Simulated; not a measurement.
### Question
MgSe (rock salt, Fm-3m) is relaxed with PBE (plane waves, PAW). What lattice parameters of the conventional cell result?

### Answer
a = 5.508 Å.

### Question
Is it a metal or does it have a gap at this level?

### Answer
A gap of 1.77 eV, indirect.

Measured, for comparison: a (Å) 5.460 [room temperature; as given in M J Lucero, T M Henderson, G E Scuseria, Journal of Physics Condensed Matter (2012), arXiv:1111.4515] against 5.508. The calculation is for a static lattice.

The PBE relaxation kept the symmetry of its start. The volume moved by -28 % from the start of the relaxation. Spin–orbit coupling is left out wherever it is not named.

Potentials: the later of the program's two PAW sets.
